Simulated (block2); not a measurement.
# SO (sulfur oxide) at DMRG/STO-6G

What is the energy change on altering one bond length of SO (sulfur oxide) at DMRG/STO-6G? 

The results are computed with block2 0.5.4.

2 further runs of the same task are left out: 2 set aside as unsound or not needed.

**Experimental background.**

Sulphur monoxide is a diatomic radical with a X ³Σ⁻ ground state. The ground-state values below come from millimetre-wave to terahertz rotational spectroscopy of the gas at room temperature, the radical being made in a DC discharge [1]. Their uncertainties are one standard deviation.

The rotational constant B of the ground vibrational level is 21523.55568 ± 0.00026 MHz for ³²S¹⁶O, 21102.73094 ± 0.00043 MHz for ³⁴S¹⁶O, 20677.80826 ± 0.00076 MHz for ³²S¹⁷O and 19929.27860 ± 0.00042 MHz for ³²S¹⁸O [1]. Zero-point vibration places B for the main species roughly 0.4% below the equilibrium constant, a difference far larger than the experimental error.

The electron spin-spin constant λ, equal to half the zero-field splitting parameter D, is 158254.386 ± 0.008 MHz (about 5.3 cm⁻¹) in ³²S¹⁶O and 158236.11 ± 0.04 MHz in ³²S¹⁸O [1]. For ¹⁷O in ³²S¹⁷O, the hyperfine structure gives a Fermi contact constant b_F of −39.784 ± 0.017 MHz, a dipolar constant c of 95.359 ± 0.030 MHz and a quadrupole coupling eQq of −3.737 ± 0.078 MHz [1].

Excited states of ³²S¹⁶O were measured by Fourier-transform ultraviolet absorption in a microwave discharge seeded with SO₂ [2]. The term energies of single vibrational levels, counted from the minimum of the ground-state potential, are 39491.262 ± 0.027 cm⁻¹ for A ³Π (v=2), 44954.26 ± 0.16 cm⁻¹ for B ³Σ⁻ (v=5) and 45420.583 ± 0.079 cm⁻¹ for C ³Π (v=1) [2]. They are therefore neither equilibrium term energies nor transition energies from the lowest level. The rotational constants of the same levels are 0.56824 ± 0.00010, 0.4738 ± 0.0005 and 0.56302 ± 0.00024 cm⁻¹ respectively [2].

The spin-orbit constant is 155.416 ± 0.016 cm⁻¹ in A (v=2) and −181.858 ± 0.092 cm⁻¹ in C (v=1), while λ is 3.051 ± 0.012 cm⁻¹ in B (v=8) [2]. The constants given for the B and C levels are deperturbed: the effect of interactions between levels has been removed through a model [2].

Morse potentials give equilibrium bond lengths of 1.77526 ± 0.00005 Å for the B state, valid up to v=14, and 1.65708 ± 0.00006 Å for the C state, valid up to v=4 [2]. Both lengths depend on the assumed form of the curve.

A further absorption band has been tentatively assigned to a ¹Π upper state. Under that assumption the state has an equilibrium term energy of 55397 ± 5 cm⁻¹, a harmonic wavenumber of 1321 ± 5 cm⁻¹ and an equilibrium rotational constant of 0.766 ± 0.010 cm⁻¹ [2]. These three constants stand or fall with the assignment.

Sources

[1] "Rare isotopic species of sulphur monoxide: the rotational spectrum in the THz region" (2015, arXiv:1509.06566)
[2] "Ultraviolet photoabsorption in the $B\,{}^3{\Sigma}^- - X\,{}^3{\Sigma}^-$ and $C\,{}^3{\Pi} - X\,{}^3{\Sigma}^-$ band systems of SO sulphur isotopologues" (2023, arXiv:2301.05230)

This is context; the session makes no direct comparison.

## (1) Starting point

SO has 2 atoms, charge 0, and is taken as a triplet. SMILES: `O=S`. Geometry: the measured bond length.

Bond lengths: O1–S2 1.481 Å.

## (2) The energy at DMRG/STO-6G

The input, prepare.py:

```python
from pyscf import ao2mo, cc, dft, gto, mcscf, mp, scf
from pyscf.tools import fcidump

mol = gto.M(atom="""
O      0.00000000     0.00000000     0.00000000
S      0.00000000     0.00000000     2.79884880
""", basis="sto-6g", unit="bohr", spin=2, verbose=3)
print("nao = %d" % (mol.nao))
mf = scf.ROHF(mol)
mf.conv_tol = 1e-10
mf.max_cycle = 200
mf.kernel()
if not mf.converged:
    mf = mf.newton().run(mf.mo_coeff, mf.mo_occ)
print("reference energy = %.10f" % (mf.e_tot))
# MP2, CCSD and CCSD(T) with the same frozen core
ref = scf.UHF(mol).run(mf.make_rdm1(), conv_tol=1e-10)
pt = mp.MP2(ref, frozen=6).run()
mycc = cc.CCSD(ref, frozen=6)
mycc.max_cycle = 150
mycc.kernel()
print(f"E(MP2) = {pt.e_tot:.10f}")
if mycc.converged:
    print("CCSD total energy = %.10f" % (mycc.e_tot))
    print("CCSD(T) total energy = %.10f" % (mycc.e_tot + mycc.ccsd_t()))
# a few density functionals on the same geometry and basis
ks = dft.UKS(mol, xc="tpssh").set(conv_tol=1e-9, verbose=3).run(mf.make_rdm1())
if ks.converged:
    print(f"E(TPSSh) = {ks.e_tot:.8f}")
ks = dft.UKS(mol, xc="camb3lyp").set(conv_tol=1e-9, verbose=3).run(mf.make_rdm1())
if ks.converged:
    print(f"E(CAM-B3LYP) = {ks.e_tot:.8f}")
ks = dft.UKS(mol, xc="hse06").set(conv_tol=1e-9, verbose=3).run(mf.make_rdm1())
if ks.converged:
    print("E(HSE06) = %.8f" % (ks.e_tot))
ks = dft.UKS(mol, xc="pbe").set(conv_tol=1e-9, verbose=3).run(mf.make_rdm1())
if ks.converged:
    print("E(PBE) = %.8f" % (ks.e_tot))
# rotate to MP2 natural orbitals
occ_no, mo = mcscf.addons.make_natural_orbitals(mp.MP2(mf.to_uhf(), frozen=6).run())
mf.mo_coeff = mo
# FCIDUMP for the DMRG program
cas = mcscf.CASCI(mf, 8, 12)
h1, ecore = cas.get_h1eff()
fcidump.from_integrals("FCIDUMP", h1, cas.get_h2eff(), 8, 12, nuc=ecore, ms=2)
# exact diagonalisation in the same space
ci = mcscf.CASCI(mf, 8, (7, 5))
ci.fix_spin_(ss=2)
ci.fcisolver.conv_tol = 1e-10
ci.fcisolver.max_cycle = 200
ci.kernel()
print("exact diagonalisation = %.10f" % (ci.e_tot))
```

The input, dmrg.conf:

```
sym c1
orbitals FCIDUMP
nelec 12
spin 2
irrep 1
schedule
0 75 1E-09 1E-04
2 100 1E-09 1E-05
4 100 1E-10 0.0
end
maxiter 10
sweep_tol 1E-07
noreorder
mem 1g
num_thrds 1
prefix ./tmp
outputlevel 2
onepdm
```

On the command line:

```console
python prepare.py && block2main dmrg.conf
```

The log of the run:

```text
$ python prepare.py
nao = 14
converged SCF energy = -470.658498052509
reference energy = -470.6584980525
converged SCF energy = -470.660214879436  <S^2> = 2.0046718  2S+1 = 3.0031129
E(UMP2) = -470.737357313662  E_corr = -0.0771424342260971
E(SCS-UMP2) = -470.719769314722  E_corr = -0.0595544352867076
E(UCCSD) = -470.748459180989  E_corr = -0.08824430155326186
E(MP2) = -470.7373573137
CCSD total energy = -470.7484591810
UCCSD(T) correction = -0.000765621859562086
CCSD(T) total energy = -470.7492248028
converged SCF energy = -471.658159419866  <S^2> = 2.0008992  2S+1 = 3.0005994
E(TPSSh) = -471.65815942
converged SCF energy = -471.573578261261  <S^2> = 2.000993  2S+1 = 3.0006619
E(CAM-B3LYP) = -471.57357826
converged SCF energy = -471.436196618386  <S^2> = 2.0009646  2S+1 = 3.000643
E(HSE06) = -471.43619662
converged SCF energy = -471.363826804224  <S^2> = 2.0004265  2S+1 = 3.0002843
E(PBE) = -471.36382680
E(UMP2) = -470.736372280277  E_corr = -0.0778742277677233
E(SCS-UMP2) = -470.718260810561  E_corr = -0.0597627580512643
CASCI E = -470.750432903868  E(CI) = -38.1420989677810  S^2 = 2.0000000
exact diagonalisation = -470.7504329039

$ block2main dmrg.conf

********************************** INPUT START **********************************
sym                                                             c1
orbitals                                                   FCIDUMP
nelec                                                           12
spin                                                             2
irrep                                                            1
maxiter                                                         10
sweep_tol                                                    1E-07
noreorder
mem                                                             1g
num_thrds                                                        1
prefix                                                       ./tmp
outputlevel                                                      2
[... 43 lines left out ...]
 --> Site =    0-   1 .. Mmps =    3 Ndav =  21 E =   -469.4316274085 Error = 0.00e+00 FLOPS = 3.82e+07 Tdav = 0.00 T = 0.01
[... 3 lines left out ...]
 --> Site =    4-   5 .. Mmps =   75 Ndav =  17 E =   -470.7504329030 Error = 6.30e-11 FLOPS = 3.86e+08 Tdav = 0.02 T = 0.04
[... 12 lines left out ...]
 <-- Site =    5-   6 .. Mmps =    9 Ndav =   1 E =   -470.7504329030 Error = 0.00e+00 FLOPS = 3.08e+08 Tdav = 0.00 T = 0.02
[... 3 lines left out ...]
 <-- Site =    1-   2 .. Mmps =   53 Ndav =   1 E =   -470.7504329030 Error = 1.77e-14 FLOPS = 3.46e+08 Tdav = 0.00 T = 0.02
[... 12 lines left out ...]
 --> Site =    2-   3 .. Mmps =   25 Ndav =   1 E =   -470.7504329030 Error = 0.00e+00 FLOPS = 2.89e+08 Tdav = 0.00 T = 0.02
[... 3 lines left out ...]
 --> Site =    6-   7 .. Mmps =   19 Ndav =   1 E =   -470.7504329030 Error = 8.26e-18 FLOPS = 3.95e+08 Tdav = 0.00 T = 0.01
[... 12 lines left out ...]
 <-- Site =    3-   4 .. Mmps =   60 Ndav =   1 E =   -470.7504329030 Error = 0.00e+00 FLOPS = 1.71e+08 Tdav = 0.00 T = 0.03
[... 12 lines left out ...]
 --> Site =    0-   1 .. Mmps =    3 Ndav =   2 E =   -470.7504329031 Error = 0.00e+00 FLOPS = 3.11e+08 Tdav = 0.00 T = 0.01
 --> Site =    1-   2 .. Mmps =    9 Ndav =   2 E =   -470.7504329033 Error = 0.00e+00 FLOPS = 3.65e+08 Tdav = 0.00 T = 0.02
 --> Site =    2-   3 .. Mmps =   18 Ndav =   3 E =   -470.7504329038 Error = 8.99e-15 FLOPS = 1.91e+08 Tdav = 0.01 T = 0.03
 --> Site =    3-   4 .. Mmps =   26 Ndav =   1 E =   -470.7504329038 Error = 1.23e-19 FLOPS = 1.20e+08 Tdav = 0.00 T = 0.03
 --> Site =    4-   5 .. Mmps =   25 Ndav =   1 E =   -470.7504329038 Error = 3.18e-18 FLOPS = 1.32e+08 Tdav = 0.00 T = 0.02
 --> Site =    5-   6 .. Mmps =   12 Ndav =   1 E =   -470.7504329038 Error = 5.53e-18 FLOPS = 1.36e+08 Tdav = 0.00 T = 0.02
 --> Site =    6-   7 .. Mmps =    4 Ndav =   1 E =   -470.7504329038 Error = 1.27e-17 FLOPS = 2.82e+07 Tdav = 0.00 T = 0.01
[... 9 lines left out ...]
DMRG Energy = -470.750432903804949
[... 13 lines left out ...]
Environment initialization | Nsites =     8 | Center =     6
 INIT-L --> Site =    1 ..  Bmem =    80 B Rmem =    80 B T = 0.00
 INIT-L --> Site =    2 ..  Bmem =    80 B Rmem =   592 B T = 0.00
 INIT-L --> Site =    3 ..  Bmem =   592 B Rmem = 2.20 KB T = 0.00
 INIT-L --> Site =    4 ..  Bmem = 2.20 KB Rmem = 3.97 KB T = 0.00
 INIT-L --> Site =    5 ..  Bmem = 3.97 KB Rmem = 4.20 KB T = 0.00
 INIT-L --> Site =    6 ..  Bmem = 4.20 KB Rmem =   992 B T = 0.00
Time init sweep =        0.004 | MaxBmem = 3.97 KB | MaxRmem = 4.20 KB
 | Tread = 0.000 | Twrite = 0.001 | Tfpread = 0.000 | Tfpwrite = 0.000 | data = 12.0 KB | cpsd = 8.10 KB | Tasync = 0.000

Expectation | Direction = backward | BRA bond dimension =   82 | KET bond dimension =   82
 <-- Site =    6-   7 .. Nterms =            4 Error =  0.000000000000/ 0.000000000000 FLOPS = 2.19e+06 Tmult = 0.00 T = 0.01
 <-- Site =    5-   6 .. Nterms =            5 Error =  0.000000000000/ 0.000000000000 FLOPS = 2.29e+07 Tmult = 0.00 T = 0.01
 <-- Site =    4-   5 .. Nterms =            7 Error =  0.000000000000/ 0.000000000000 FLOPS = 6.44e+07 Tmult = 0.00 T = 0.01
 <-- Site =    3-   4 .. Nterms =            9 Error =  0.000000000000/ 0.000000000000 FLOPS = 8.65e+07 Tmult = 0.00 T = 0.01
 <-- Site =    2-   3 .. Nterms =           11 Error =  0.000000000000/ 0.000000000000 FLOPS = 1.51e+07 Tmult = 0.00 T = 0.02
 <-- Site =    1-   2 .. Nterms =           13 Error =  0.000000000000/ 0.000000000000 FLOPS = 1.10e+08 Tmult = 0.00 T = 0.01
 <-- Site =    0-   1 .. Nterms =           15 Error =  0.000000000000/ 0.000000000000 FLOPS = 4.91e+07 Tmult = 0.00 T = 0.01
Time elapsed =      0.072
Time sweep =        0.072 | 153 KFLOP/SWP
 | Dmem = 31.4 KB (8%) | Imem = 6.25 KB (92%) | Hmem = 241 KB | Wmem = 2.72 KB | MaxBmem = 16.1 KB | MaxRmem = 28.7 KB
 | Tread = 0.001 | Twrite = 0.003 | Tfpread = 0.000 | Tfpwrite = 0.000 | data = 62.1 KB | cpsd = 46.4 KB | Tasync = 0.000
 | Trot = 0.002 | Tctr = 0.000 | Tint = 0.000 | Tmid = 0.000 | Tdctr = 0.000 | Tdiag = 0.000 | Tinfo = 0.001
 | Teff = 0.005 | Texpt = 0.005 | Tblk = 0.063 | Tmve = 0.009

NPDM Sorting | Nsites =     8 | Nmaxops =  2 | DotSite = 2 | SymbolFree = T | Compressed = T | LowMem = F | Mem = 512 B
 Site =     0 ..  T = 0.000
 Site =     1 ..  T = 0.000
 Site =     2 ..  T = 0.000
 Site =     3 ..  T = 0.000
 Site =     4 ..  T = 0.000
 Site =     5 ..  T = 0.000
 Site =     6 ..  T = 0.000
Ttotal =      0.000

DMRG OCC =   1.999 1.996 1.952 1.952 1.957 1.047 1.047 0.049
```

It took 16 s on 1 thread of Intel Xeon at 2.50GHz (Skylake/Cascade Lake), shared host; peak memory 0.18 GiB.

## (3) The distorted shape: a single-point energy at DMRG/STO-6G

The input, integrals.py:

```python
from pyscf import ao2mo, cc, dft, gto, mcscf, mp, scf
from pyscf.tools import fcidump

geom = """
O
S 1 2.666
"""
mol = gto.M(
    atom=geom,
    basis="sto-6g",
    spin=2,
    verbose=3,
    max_memory=2000,
)
print("nao                      = %d" % (mol.nao))
mf = scf.ROHF(mol)
mf.conv_tol = 1e-10
mf.max_cycle = 200
mf.kernel()
if not mf.converged:
    mf = mf.newton().run(mf.mo_coeff, mf.mo_occ)
print("SCF energy               = %.10f" % (mf.e_tot))
ref = scf.UHF(mol).run(mf.make_rdm1(), conv_tol=1e-10)
pt = mp.MP2(ref, frozen=6).run()
mycc = cc.CCSD(ref, frozen=6)
mycc.max_cycle = 150
mycc.kernel()
print(f"E(MP2)                   = {pt.e_tot:.10f}")
if mycc.converged:
    print(f"CCSD total energy        = {mycc.e_tot:.10f}")
    print("E(CCSD(T))               = %.10f" % (mycc.e_tot + mycc.ccsd_t()))
ks = dft.UKS(mol, xc="tpssh").set(conv_tol=1e-9, verbose=3).run(mf.make_rdm1())
if ks.converged:
    print(f"E(TPSSh)                 = {ks.e_tot:.8f}")
ks = dft.UKS(mol, xc="camb3lyp").set(conv_tol=1e-9, verbose=3).run(mf.make_rdm1())
if ks.converged:
    print("E(CAM-B3LYP)             = %.8f" % (ks.e_tot))
ks = dft.UKS(mol, xc="hse06").set(conv_tol=1e-9, verbose=3).run(mf.make_rdm1())
if ks.converged:
    print(f"E(HSE06)                 = {ks.e_tot:.8f}")
ks = dft.UKS(mol, xc="pbe").set(conv_tol=1e-9, verbose=3).run(mf.make_rdm1())
if ks.converged:
    print("E(PBE)                   = %.8f" % (ks.e_tot))
cas = mcscf.CASCI(mf, 8, 12)
h1, ecore = cas.get_h1eff()
fcidump.from_integrals("FCIDUMP", h1, cas.get_h2eff(), 8, 12, nuc=ecore, ms=2)
ci = mcscf.CASCI(mf, 8, (7, 5))
ci.fix_spin_(ss=2)
ci.fcisolver.conv_tol = 1e-10
ci.fcisolver.max_cycle = 200
ci.kernel()
print("E(FCI)                   = %.10f" % (ci.e_tot))
```

The input, block.conf:

```
sym c1
orbitals FCIDUMP
nelec 12
spin 2
irrep 1
occ 2 2 2 2 2 1 1 0
cbias 0.3
schedule
0 25 1E-08 1E-04
2 50 1E-08 1E-04
6 100 1E-08 1E-05
9 100 1E-09 0.0
end
maxiter 15
sweep_tol 1E-07
gaopt default
mem 1g
num_thrds 1
prefix ./tmp
outputlevel 2
```

On the command line:

```console
python integrals.py && block2main block.conf
```

The log of the run:

```text
$ python integrals.py
nao                      = 14
converged SCF energy = -470.49727727672
SCF energy               = -470.4972772767
converged SCF energy = -470.497297541327  <S^2> = 2.0000893  2S+1 = 3.0000596
E(UMP2) = -470.511761625968  E_corr = -0.014464084641162
E(SCS-UMP2) = -470.514608838711  E_corr = -0.0173112973836791
UCCSD not converged
E(UCCSD) = -470.5428386333334  E_corr = -0.04554109200636452
E(MP2)                   = -470.5117616260

WARN: HOMO 0.495766677367947 >= LUMO 0.411365222456471

WARN: HOMO 1.02834970252136 >= LUMO 1.02083326669723

SCF not converged.
SCF energy = -469.737044730769 after 50 cycles  <S^2> = 2.0000101  2S+1 = 3.0000068
converged SCF energy = -471.294728625648  <S^2> = 2.000223  2S+1 = 3.0001486
E(CAM-B3LYP)             = -471.29472863

WARN: HOMO 0.402436090690329 >= LUMO 0.317688391071635

converged SCF energy = -471.251078992657  <S^2> = 2.9963385  2S+1 = 3.6035196
E(HSE06)                 = -471.25107899

WARN: HOMO 0.876199642912208 >= LUMO 0.860127508911748

WARN: HOMO 0.450363128512357 >= LUMO 0.448380435918184

WARN: HOMO 1.11042501600278 >= LUMO 1.10366666902245

WARN: HOMO 0.222922272471563 >= LUMO 0.21663461388362

WARN: HOMO 0.219428102037225 >= LUMO 0.213167726373261

WARN: HOMO 0.21519908973999 >= LUMO 0.209187231851427

WARN: HOMO 0.190644649840995 >= LUMO 0.187427457702631

WARN: HOMO 0.341166133576796 >= LUMO 0.335898513327301

WARN: HOMO 0.320138842497027 >= LUMO 0.317626727875158

SCF not converged.
SCF energy = -469.397605336304 after 50 cycles  <S^2> = 2.0000014  2S+1 = 3.0000009
CASCI E = -470.635832547386  E(CI) = -32.3140144640510  S^2 = 2.0000000
E(FCI)                   = -470.6358325474

$ block2main block.conf

[... 32 lines left out ...]
integral sym error =            0
[... 32 lines left out ...]
 --> Site =    6-   7 .. Mmps =   17 Ndav =   1 E =   -470.6410614601 Error = 1.67e-15 FLOPS = 8.83e+07 Tdav = 0.00 T = 0.01
[... 15 lines left out ...]
 <-- Site =    0-   1 .. Mmps =   18 Ndav =   1 E =   -470.6410614941 Error = 6.05e-18 FLOPS = 1.31e+08 Tdav = 0.00 T = 0.00
[... 15 lines left out ...]
 --> Site =    6-   7 .. Mmps =   18 Ndav =   1 E =   -470.6410640167 Error = 6.61e-17 FLOPS = 2.22e+08 Tdav = 0.00 T = 0.01
[... 15 lines left out ...]
 <-- Site =    0-   1 .. Mmps =   18 Ndav =   1 E =   -470.6410640167 Error = 9.04e-19 FLOPS = 3.92e+08 Tdav = 0.00 T = 0.01
[... 15 lines left out ...]
 --> Site =    6-   7 .. Mmps =   18 Ndav =   1 E =   -470.6410640167 Error = 2.79e-16 FLOPS = 2.52e+08 Tdav = 0.00 T = 0.01
[... 15 lines left out ...]
 <-- Site =    0-   1 .. Mmps =   18 Ndav =   1 E =   -470.6410640167 Error = 7.43e-17 FLOPS = 2.96e+08 Tdav = 0.00 T = 0.01
[... 15 lines left out ...]
 --> Site =    6-   7 .. Mmps =   18 Ndav =   1 E =   -470.6410640167 Error = 1.71e-16 FLOPS = 3.36e+08 Tdav = 0.00 T = 0.01
[... 15 lines left out ...]
 <-- Site =    0-   1 .. Mmps =   18 Ndav =   1 E =   -470.6410640167 Error = 1.69e-17 FLOPS = 3.58e+08 Tdav = 0.00 T = 0.01
[... 15 lines left out ...]
 --> Site =    6-   7 .. Mmps =   18 Ndav =   1 E =   -470.6410640167 Error = 2.29e-16 FLOPS = 3.09e+08 Tdav = 0.00 T = 0.01
[... 10 lines left out ...]
 <-- Site =    5-   6 .. Mmps =    9 Ndav =   3 E =   -470.6410641665 Error = 0.00e+00 FLOPS = 5.39e+08 Tdav = 0.00 T = 0.02
 <-- Site =    4-   5 .. Mmps =   20 Ndav =   3 E =   -470.6410642176 Error = 7.89e-22 FLOPS = 3.40e+08 Tdav = 0.00 T = 0.02
 <-- Site =    3-   4 .. Mmps =   26 Ndav =   1 E =   -470.6410642176 Error = 1.06e-19 FLOPS = 9.78e+07 Tdav = 0.00 T = 0.02
 <-- Site =    2-   3 .. Mmps =   25 Ndav =   1 E =   -470.6410642176 Error = 1.58e-16 FLOPS = 2.52e+08 Tdav = 0.00 T = 0.01
 <-- Site =    1-   2 .. Mmps =   12 Ndav =   1 E =   -470.6410642176 Error = 6.88e-17 FLOPS = 1.92e+08 Tdav = 0.00 T = 0.02
 <-- Site =    0-   1 .. Mmps =    4 Ndav =   1 E =   -470.6410642176 Error = 2.31e-17 FLOPS = 3.00e+07 Tdav = 0.00 T = 0.01
[... 8 lines left out ...]
Sweep =   10 | Direction =  forward | Bond dimension =  100 | Noise =  0.00e+00 | Dav threshold =  1.00e-09
 --> Site =    0-   1 .. Mmps =    3 Ndav =   1 E =   -470.6410642176 Error = 0.00e+00 FLOPS = 2.92e+07 Tdav = 0.00 T = 0.01
 --> Site =    1-   2 .. Mmps =    9 Ndav =   1 E =   -470.6410642176 Error = 0.00e+00 FLOPS = 1.30e+08 Tdav = 0.00 T = 0.01
 --> Site =    2-   3 .. Mmps =   20 Ndav =   1 E =   -470.6410642176 Error = 7.57e-21 FLOPS = 1.51e+08 Tdav = 0.00 T = 0.02
 --> Site =    3-   4 .. Mmps =   26 Ndav =   1 E =   -470.6410642176 Error = 3.89e-19 FLOPS = 1.24e+08 Tdav = 0.00 T = 0.02
 --> Site =    4-   5 .. Mmps =   25 Ndav =   1 E =   -470.6410642176 Error = 6.82e-17 FLOPS = 1.36e+08 Tdav = 0.00 T = 0.02
 --> Site =    5-   6 .. Mmps =   12 Ndav =   1 E =   -470.6410642176 Error = 2.57e-16 FLOPS = 1.43e+08 Tdav = 0.00 T = 0.01
 --> Site =    6-   7 .. Mmps =    4 Ndav =   1 E =   -470.6410642176 Error = 2.42e-16 FLOPS = 3.15e+07 Tdav = 0.00 T = 0.01
Time elapsed =      1.454 | E =    -470.6410642176 | DE = 7.11e-15 | DW = 2.57489e-16
Time sweep =        0.102 | 915 KFLOP/SWP
 | Dmem = 74.8 KB (7%) | Imem = 27.4 KB (96%) | Hmem = 227 KB | Wmem = 2.69 KB | Pmem = 0 B
 | Tread = 0.001 | Twrite = 0.009 | Tfpread = 0.000 | Tfpwrite = 0.001 | Tmporead = 0.000
 | data = 100 KB | cpsd = 69.9 KB | Tasync = 0.000
 | Trot = 0.002 | Tctr = 0.001 | Tint = 0.000 | Tmid = 0.001 | Tdctr = 0.001 | Tdiag = 0.002 | Tinfo = 0.002
 | Teff = 0.020 | Tprt = 0.000 | Teig = 0.007 | Tblk = 0.077 | Tmve = 0.022 | Tdm = 0.000 | Tsplt = 0.001 | Tsvd = 0.000 | Torth = 0.000

Final canonical form =  LLLLLLLC 6
DMRG Energy = -470.641064217635062
```

Wall time 49 s (1 thread of Intel Xeon at 2.50GHz (Skylake/Cascade Lake), shared host); peak memory 0.18 GiB.

## (4) Summary of results

Level: DMRG/STO-6G, 6 core orbitals frozen.

| quantity | value |
| --- | --- |
| run 1, DMRG/STO-6G: total energy | -470.75043 Eh |
| distorted shape: total energy | -470.64106 Eh |
| energy change with the O1–S2 bond stretched from 1.481 to 2.666 Å | 2.976 eV |

With the O1–S2 bond stretched from 1.481 to 2.666 Å the energy rises by 2.98 eV (287 kJ/mol). The first shape isn't relaxed at this level, so the change isn't measured from a minimum. The minimal basis adds a large error of its own.
